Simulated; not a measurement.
# SiSF (doublet): correlated methods under varied settings at a displaced geometry (v1)

What do other methods and options give for SiSF (doublet) at this geometry, and how long do they take?

Computed with an electronic-structure code, Gaussian basis. Level: the settings change from run to run.

32 further runs of the same task are left out: 13 for a known fault of the program, 7 that didn't finish, 12 set aside as unsound or not needed.

### Step 1. The system

The geometry is a PBE0/def2-TZVP stationary point (not a proven minimum) with its atoms shifted at random (size 0.040 Å).

3 atoms, charge 0, spin multiplicity 2.

Atoms are counted from 1 here; the program's logs count them from 0.

Bond lengths: F1–Si3 1.614 Å, S2–Si3 1.889 Å. Angles: F1–Si3–S2 129.8°.

### Step 2. CCSD(T) on ROHF/cc-pVDZ

File in.yaml:

```yaml
crystal:
  periodic: [false, false, false]
  atoms:
    - {symbol: F, position_ang: [-0.016387, 0.413988, 1.766419]}
    - {symbol: S, position_ang: [-0.017220, 0.141997, -1.396274]}
    - {symbol: Si, position_ang: [0.030744, -0.442159, 0.399224]}
basis:
  gaussian: {orbitals: cc-pVDZ}
magnetization: {spin_polarized: false, initial_magnetization: 1}
correlation: {method: ccsd_t, electrons: valence}
```

Launch:

```bash
dft run in.yaml --threads 1 --pin off --events-out ev --progress --plain --max-ram 2393MiB
```

The log of the run (excerpt; [...] marks lines left out):

```text
Functional definition: HF
  name "HF"
  cite "Fock, Z. Phys. 61, 126 (1930) doi:10.1007/BF01340294"
  parent pbe
[...]
506 factors; integrals over basis functions are off by at most 8.0e-4 eV
[...]
mean field -21386.29307497 eV, -785.9317743549 hartree, gradient 3.5e-6 eV, S^2 0.750000; 2 other end points of the search recorded, 0 dependent functions left out
[...]
determinant -21386.29307497 eV, -785.9317743549 hartree, with singles and doubles -21397.31166511 eV, -786.3367000740 hartree
determinant -21383.93090896 eV, -785.8449663551 hartree, with singles and doubles -21394.85483922 eV, -786.2464133880 hartree
11 core orbitals not correlated: weight in the atoms' cores, before any rotation towards them, 1.000 or more for the frozen orbitals, at most 0.000 for the correlated occupied ones
reference -21386.29307497 eV, -785.9317743549 hartree; 9, 8 occupied and 30, 31 virtual orbitals, 506 factors
second order -10.48620650 eV of doubles, -0.04764816 eV of singles
cycle   1  -11.02148872 eV  change   -2.9e-3 eV  update   3.5e-3
[...]
cycle   9  -11.02415288 eV  change    4.4e-6 eV  update   4.1e-6
perturbative correction -0.33998393 eV, -0.0124941791 hartree
Total energy: -21397.65721178 eV, -786.3493986800 hartree
```

It took 11 s on 1 thread of AMD EPYC, shared host.

From the report: correlation -11.3641 eV; T1 0.028; largest double amplitude 0.07.

### Step 3. HF/STO-3G

File in.yaml:

```yaml
crystal:
  periodic: [false, false, false]
  atoms:
    - {symbol: F, position_ang: [-0.016387, 0.413988, 1.766419]}
    - {symbol: S, position_ang: [-0.017220, 0.141997, -1.396274]}
    - {symbol: Si, position_ang: [0.030744, -0.442159, 0.399224]}
basis:
  gaussian: {orbitals: STO-3G}
magnetization: {spin_polarized: true, initial_magnetization: 1}
hamiltonian: {xc: hf}
scf: {lower_state_search: full}
output: {orbitals: {seedname: orbitals}}
```

Same command.

The log of the run (excerpt; [...] marks lines left out):

```text
Functional definition: HF
  name "HF"
  cite "Fock, Z. Phys. 61, 126 (1930) doi:10.1007/BF01340294"
  parent pbe
[...]
259 factors; integrals over basis functions are off by at most 1.9e-5 eV
[...]
mean field -21136.72272404 eV, -776.7602331234 hartree, gradient 1.3e-5 eV, S^2 0.767968; 8 other end points of the search recorded, 0 dependent functions left out
reference -21136.72272404 eV, -776.7602331234 hartree; 20, 19 occupied and 3, 4 virtual orbitals, 259 factors
Total energy: -21136.72272404 eV, -776.7602331234 hartree
```

Run time: 2.4 s. Hardware: 1 thread of AMD EPYC, shared host.

From the report: ⟨S²⟩ of the determinant 0.768 (pure doublet: 0.75).

### Step 4. BCCD(T) on UHF/STO-3G

in.yaml: that of step 3 with these lines changed.

```diff
@@ -9,4 +9,3 @@
 magnetization: {spin_polarized: true, initial_magnetization: 1}
-hamiltonian: {xc: hf}
-scf: {lower_state_search: full}
-output: {orbitals: {seedname: orbitals}}
+correlation: {method: bccd_t, electrons: all}
+scf: {lower_state_search: light}
```

Same command.

The log of the run (excerpt; [...] marks lines left out):

```text
Functional definition: HF
  name "HF"
  cite "Fock, Z. Phys. 61, 126 (1930) doi:10.1007/BF01340294"
  parent pbe
[...]
259 factors; integrals over basis functions are off by at most 1.9e-5 eV
[...]
mean field -21136.72272404 eV, -776.7602331234 hartree, gradient 9.8e-7 eV, S^2 0.767968; 13 other end points of the search recorded, 0 dependent functions left out
determinant -21136.72272404 eV, -776.7602331234 hartree, with singles and doubles -21139.52411141 eV, -776.8631822102 hartree
determinant -21134.82583778 eV, -776.6905238390 hartree, with singles and doubles -21136.73177098 eV, -776.7605655922 hartree
determinant -21134.78750798 eV, -776.6891152447 hartree, with singles and doubles -21136.91767017 eV, -776.7673972615 hartree
determinant -21133.94813605 eV, -776.6582688952 hartree, with singles and doubles -21136.60231279 eV, -776.7558080915 hartree
determinant -21133.73994874 eV, -776.6506181528 hartree, with singles and doubles -21136.79844103 eV, -776.7630156711 hartree
determinant -21133.25008299 eV, -776.6326159185 hartree, with singles and doubles -21135.27783939 eV, -776.7071345916 hartree
reference -21136.72272404 eV, -776.7602331234 hartree; 20, 19 occupied and 3, 4 virtual orbitals, 259 factors
second order -2.43538919 eV of doubles, -0.00000000 eV of singles
cycle   1  -2.74896826 eV  change    5.2e-2 eV  update   2.8e-2
[...]
cycle  10  -2.74530518 eV  change   -1.4e-6 eV  update   3.1e-5
perturbative correction -0.31431801 eV, -0.0115509737 hartree
Total energy: -21139.78234723 eV, -776.8726722014 hartree
```

Wall time 11 s (1 thread of AMD EPYC, shared host).

From the report: ⟨S²⟩ of the determinant 0.768 (pure doublet: 0.75); correlation -3.0596 eV; largest double amplitude 0.11.

### Step 5. BCCD(T) on UHF/6-31G*

in.yaml: that of step 4 with these lines changed.

```diff
@@ -7,5 +7,6 @@
 basis:
-  gaussian: {orbitals: STO-3G}
+  gaussian: {orbitals: "6-31G*"}
 magnetization: {spin_polarized: true, initial_magnetization: 1}
-correlation: {method: bccd_t, electrons: all}
-scf: {lower_state_search: light}
+correlation: {method: bccd_t, electrons: outside_noble_gas}
+accuracy: high
+scf: {omitted_lower_state_checks: [cluster_reference]}
```

Same command.

The log of the run (excerpt; [...] marks lines left out):

```text
Functional definition: HF
  name "HF"
  cite "Fock, Z. Phys. 61, 126 (1930) doi:10.1007/BF01340294"
  parent pbe
[...]
939 factors; integrals over basis functions are off by at most 3.4e-9 eV
[...]
mean field -21385.42482299 eV, -785.8998666835 hartree, gradient 2.6e-8 eV, S^2 0.768768; 0 other end points of the search recorded, 0 dependent functions left out
11 core orbitals not correlated: weight in the atoms' cores, before any rotation towards them, 1.000 or more for the frozen orbitals, at most 0.000 for the correlated occupied ones
reference -21385.42482299 eV, -785.8998666835 hartree; 9, 8 occupied and 33, 34 virtual orbitals, 939 factors
second order -9.77333434 eV of doubles, -0.00000000 eV of singles
cycle   1  -9.87340143 eV  change   -1.0e-1 eV  update   1.0e-1
[...]
cycle  29  -10.21772869 eV  change  -4.2e-10 eV  update   1.2e-9
perturbative correction -0.39074475 eV, -0.0143596049 hartree
Total energy: -21396.03329643 eV, -786.2897208917 hartree
Checks for a lower state left out: cluster_reference
```

Wall time 15 s (1 thread of AMD EPYC, shared host).

From the report: ⟨S²⟩ of the determinant 0.769 (pure doublet: 0.75); correlation -10.6085 eV; largest double amplitude 0.07.

### Step 6. CISD/def2-SVPD

File in.yaml:

```yaml
crystal:
  periodic: [false, false, false]
  atoms:
    - {symbol: F, position_ang: [-0.016387, 0.413988, 1.766419]}
    - {symbol: S, position_ang: [-0.017220, 0.141997, -1.396274]}
    - {symbol: Si, position_ang: [0.030744, -0.442159, 0.399224]}
basis:
  gaussian: {orbitals: def2-SVPD}
magnetization: {spin_polarized: false, initial_magnetization: 1}
hamiltonian: {pseudopotentials: {relativity: scalar}}
correlation: {active_space: {ras: {orbitals: [8, 1, 54], electrons: 17, max_holes: 2, max_particles: 2}, fixed_orbitals: true}}
```

Launched as before.

The log of the run:

```text
Functional definition: HF
  name "HF"
  cite "Fock, Z. Phys. 61, 126 (1930) doi:10.1007/BF01340294"
  parent pbe
  exchange = exact_x
  correlation = 0
696 factors; integrals over basis functions are off by at most 5.9e-4 eV
mean field evaluation 1: about -21419.7826 eV, gradient 2.7e1 eV
mean field evaluation 2: about -21419.7843 eV, gradient 2.7e1 eV
mean field evaluation 4: about -21421.7328 eV, gradient 2.0e0 eV
mean field evaluation 8: about -21421.8046 eV, gradient 4.7e-1 eV
mean field evaluation 16: about -21419.9960 eV, gradient 4.4e0 eV
mean field evaluation 32: about -21419.5896 eV, gradient 1.1e0 eV
mean field -21421.80931340 eV, -787.2369720434 hartree, gradient 3.1e-6 eV, S^2 0.750000; 4 other end points of the search recorded, 0 dependent functions left out
reference -21421.80931340 eV, -787.2369720434 hartree; 20, 19 occupied and 54, 55 virtual orbitals, 696 factors
state -21432.06570783 eV, -787.6138875870 hartree
Total energy: -21432.06570783 eV, -787.6138875870 hartree
Relativity: scalar
```

Wall time 71 s (1 thread of AMD EPYC, shared host); peak memory 0.29 GiB.

From the report: 246,625 determinants.

### Step 7. The runs in one table

Where basis and cores are those of an earlier UCCSDT(Q)/cc-pVDZ run (-21397.7237 eV), and the state is the same kind, the miss against it is given.

```csv
level,correlated,functions,energy (eV),from UCCSDT(Q) (meV),time
CCSD(T) on ROHF/cc-pVDZ,valence,50,-21397.6572,66.5,11 s
HF/STO-3G,,23,-21136.7227,,2.4 s
BCCD(T) on UHF/STO-3G,all,23,-21139.7823,,11 s
BCCD(T) on UHF/6-31G*,outside noble gas,53,-21396.0333,,15 s
CISD/def2-SVPD (relativity set),outside noble gas,74,-21432.0657,,71 s
```

### Step 8. Results

```
quantity                                  value
    runs                                      5
quickest                       HF/STO-3G, 2.4 s
 slowest  CISD/def2-SVPD (relativity set), 71 s
```

What this shows: Total energies in different bases, with other cores or another treatment of relativity can't be set against each other. CISD/def2-SVPD (relativity set) took 30 times as long as HF/STO-3G; the jobs differ in more than the method.
